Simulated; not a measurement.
Q: MgSe (rock salt, Fm-3m) is relaxed with DFT-r²SCAN with PAW potentials. What lattice parameters of the conventional cell result?

A: a = 5.472 Å.

Q: Is it a metal or does it have a gap at this level?

A: A gap of 2.48 eV, indirect.

Measured, for comparison: a (Å) 5.460 [room temperature; as given in M J Lucero, T M Henderson, G E Scuseria, Journal of Physics Condensed Matter (2012), arXiv:1111.4515] against 5.472. The calculation is for a static lattice.

The r²SCAN relaxation kept the symmetry of its start. Spin–orbit coupling is left out wherever it is not named.

Potentials: the later of the program's two PAW sets.
